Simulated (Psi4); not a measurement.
# C2H4O (oxirane): PBE0/def2-SVPD

What is the vertical ionisation energy of C2H4O (oxirane) at PBE0/def2-SVPD? 

Program for the calculation: Psi4 1.11.

**Experimental background.**

NIST CCCBDB quotes, for the gas: dipole moment 1.89 D.

The runs below are set against these values where they give the same quantity.

**1. The system as given**

The species is C2H4O (7 atoms), meant as a singlet with charge 0. As SMILES, `C1CO1`. Geometry: relaxed at PBE0-D4/def2-TZVP.

Bond lengths: C1–C2 1.458 Å, C1–O3 1.416 Å, C2–O3 1.416 Å, C1–H4 1.087 Å, C1–H5 1.087 Å, C2–H6 1.087 Å, C2–H7 1.087 Å. Some angles: C1–C2–O3 59.0°, C2–C1–O3 59.0°, C1–O3–C2 62.0°, C1–C2–H6 119.5°, C1–C2–H7 119.5°, O3–C2–H6 115.3°, O3–C2–H7 115.3°, C2–C1–H4 119.5°, C2–C1–H5 119.5°, O3–C1–H4 115.3°.

**2. Energy and gradient at PBE0/def2-SVPD**

Contents of job.inp:

```
memory 1600 MB

molecule geom {
  C     -0.604500    -0.272900    -0.303700
  C      0.650000     0.164200     0.297000
  O     -0.339900     1.100600    -0.086300
  H     -0.619200    -0.584700    -1.344900
  H     -1.378400    -0.703100     0.326900
  H      0.797000     0.054800     1.368500
  H      1.556200     0.173200    -0.303300
  units angstrom
  symmetry c1
  no_reorient
  no_com
}

set {
  reference            rks
  puream               true
  e_convergence        1e-09
  d_convergence        1e-08
  scf_type             pk
  dft_radial_points    99
  dft_spherical_points 590
}

result, w = gradient("pbe0/def2-SVPD", return_wfn=True)
oeprop(w, "WIBERG_LOWDIN_INDICES", "DIPOLE", "MULLIKEN_CHARGES")
```

Started as:

```sh
psi4 -n 1 job.inp job.out
```

job.out:

```text
[...]
  Running in c1 symmetry.
[...]
  Nuclear repulsion =   75.707398097894199
[...]
  Multiplicity = 1
[...]
  Nalpha       = 12
  Nbeta        = 12
[...]
    Number of basis functions: 95
[...]
   @RKS iter   1:  -153.37040166164141   -1.33893e-01   5.46574e-03 ADIIS/DIIS
[...]
   @RKS iter   9:  -153.50966677929040   -2.60059e-11   4.27408e-09 DIIS
[...]
  @RKS Final Energy:  -153.50966677929040
   => Energetics <=
    Nuclear Repulsion Energy =             75.7073980978941989
    One-Electron Energy =                -357.6714286573983372
    Two-Electron Energy =                 144.1780179017646901
    DFT Exchange-Correlation Energy =     -15.7236541215509540
    Empirical Dispersion Energy =           0.0000000000000000
    VV10 Nonlocal Energy =                  0.0000000000000000
    Total Energy =                       -153.5096667792903986
[...]
  -Total Gradient:
     Atom            X                  Y                   Z
    ------   -----------------  -----------------  -----------------
       1       -0.001831709661    -0.003748222092    -0.001134596307
       2        0.003566496857    -0.001839009635     0.001489048433
       3       -0.000712592698     0.002302488709    -0.000169427990
       4        0.000178816751     0.001353395871     0.005356962960
       5        0.004041553738     0.001941050533    -0.003172289885
       6       -0.000684568184     0.000290606548    -0.005430405174
       7       -0.004555950685    -0.000306824058     0.003061165436
[...]
 Multipole Moments:
 ------------------------------------------------------------------------------------
     Multipole            Electronic (a.u.)      Nuclear  (a.u.)        Total (a.u.)
 ------------------------------------------------------------------------------------
 L = 1.  Multiply by 2.5417464519 to convert [e a0] to [Debye]
 Dipole X            :          4.1758531           -3.9506614            0.2251916
 Dipole Y            :        -14.1206558           13.4034495           -0.7172063
 Dipole Z            :          1.3429381           -1.2914388            0.0514993
 Magnitude           :                                                    0.7534908
[...]
  Mulliken Charges: (a.u.)
   Center  Symbol    Alpha    Beta     Spin     Total
       1     C     2.73732  2.73732  0.00000  0.52537
       2     C     2.73740  2.73740  0.00000  0.52521
       3     O     4.32726  4.32726  0.00000 -0.65451
       4     H     0.54960  0.54960  0.00000 -0.09921
       5     H     0.54947  0.54947  0.00000 -0.09894
       6     H     0.54948  0.54948  0.00000 -0.09896
       7     H     0.54948  0.54948  0.00000 -0.09896
   Total alpha = 12.00000, Total beta = 12.00000, Total charge = -0.00000
  Wiberg Bond Indices using Orthogonal Lowdin Orbitals:
[...]
```

Run time: 15 s. Hardware: 1 thread of Intel Xeon 6975P-C (Granite Rapids), shared host; peak memory 0.73 GiB.

**3. The doublet cation, same level**

Contents of calc.in:

```
memory 1600 mb

molecule geom {
  1 2
  C     -0.604500    -0.272900    -0.303700
  C      0.650000     0.164200     0.297000
  O     -0.339900     1.100600    -0.086300
  H     -0.619200    -0.584700    -1.344900
  H     -1.378400    -0.703100     0.326900
  H      0.797000     0.054800     1.368500
  H      1.556200     0.173200    -0.303300
  symmetry c1
}

set basis def2-SVPD
set reference uks
set puream true
set e_convergence 1e-09
set d_convergence 1e-08
set scf_type pk
set dft_radial_points 99
set dft_spherical_points 590
set maxiter 100

e_tot, wfn = gradient("pbe0", return_wfn=True)
oeprop(wfn, "LOWDIN_CHARGES", "WIBERG_LOWDIN_INDICES", "QUADRUPOLE")
print_variables()
```

Started as:

```sh
psi4 calc.in calc.out -n 1
```

calc.out:

```text
[...]
  Running in c1 symmetry.
[...]
  Nuclear repulsion =   75.707398097894185
[...]
  Multiplicity = 2
[...]
  Nalpha       = 12
  Nbeta        = 11
[...]
    Number of basis functions: 95
[...]
   @UKS iter   1:  -153.05706613049966    1.79442e-01   3.85076e-03 DIIS/ADIIS
[...]
   @UKS iter  12:  -153.11977508939844   -5.76961e-12   5.16419e-09 DIIS
[...]
   @S^2 Observed:                7.543248537E-01
[...]
  @UKS Final Energy:  -153.11977508939844
   => Energetics <=
    Nuclear Repulsion Energy =             75.7073980978941847
    One-Electron Energy =                -349.9979750378602716
    Two-Electron Energy =                 136.6243551735259416
    DFT Exchange-Correlation Energy =     -15.4535533229583351
    Empirical Dispersion Energy =           0.0000000000000000
    VV10 Nonlocal Energy =                  0.0000000000000000
    Total Energy =                       -153.1197750893984448
  UHF NO Occupations:
  HONO-2 :   10  A 1.9993330
  HONO-1 :   11  A 1.9992461
[...]
  -Total Gradient:
     Atom            X                  Y                   Z
    ------   -----------------  -----------------  -----------------
       1       -0.013221598768     0.015906186101    -0.004916401092
       2        0.001597941228     0.021088544026     0.002214645127
       3        0.004123717708    -0.013126595389     0.000940027311
       4        0.005449863498    -0.004034277815     0.011637342995
       5        0.012510713501    -0.002945745147    -0.003941396993
       6       -0.001692978363    -0.007897010606    -0.010736497927
       7       -0.008765392171    -0.008998317366     0.004802787569
[...]
 Multipole Moments:
 ------------------------------------------------------------------------------------
     Multipole            Electronic (a.u.)      Nuclear  (a.u.)        Total (a.u.)
 ------------------------------------------------------------------------------------
 L = 1.  Multiply by 2.5417464519 to convert [e a0] to [Debye]
 Dipole X            :         -0.4968790            0.7182576            0.2213786
 Dipole Y            :          1.5823920           -2.2872290           -0.7048370
 Dipole Z            :         -0.1136530            0.1643550            0.0507020
 Magnitude           :                                                    0.7405230
 L = 2.  Multiply by 1.3450342976 to convert [e a0^2] to [Debye ang]
 Quadrupole XX       :        -46.9985200           38.6248190           -8.3737010
 Quadrupole XY       :         -2.2219094            3.1443915            0.9224821
[...]
```

Run time: 24 s. Hardware: 1 thread of Intel Xeon 6975P-C (Granite Rapids), shared host; peak memory 0.73 GiB.

**4. What came out**

Level: PBE0/def2-SVPD.

| quantity | value |
| --- | --- |
| singlet C2H4O: total energy | -153.50967 Eh |
| singlet C2H4O: dipole moment | 1.92 D |
| singlet C2H4O: HOMO energy | -8.01 eV |
| singlet C2H4O: LUMO energy | 0.97 eV |
| singlet C2H4O: HOMO–LUMO gap | 8.98 eV |
| singlet C2H4O: largest force on an atom | 0.284 eV/Å |
| doublet cation: total energy | -153.11978 Eh |
| doublet cation: HOMO energy (highest over α and β) | -17.32 eV |
| doublet cation: LUMO energy (lowest over α and β) | -13.19 eV |
| doublet cation: ⟨S²⟩ | 0.754 |
| doublet cation: largest force on an atom | 1.093 eV/Å |
| vertical ionisation energy (to the doublet cation) | 10.609 eV |

The vertical ionisation energy comes to 10.61 eV (245 kcal/mol). The largest force (singlet C2H4O) is 0.28 eV/Å: the shape isn't a stationary point for this species at this level. −ε(HOMO) before ionisation, 8.01 eV, is 2.60 eV below this ionisation energy. At PBE0/def2-SVPD: The measured dipole moment is 1.89 D (NIST CCCBDB); the computed value is 0.03 D (1.3 %) too high.
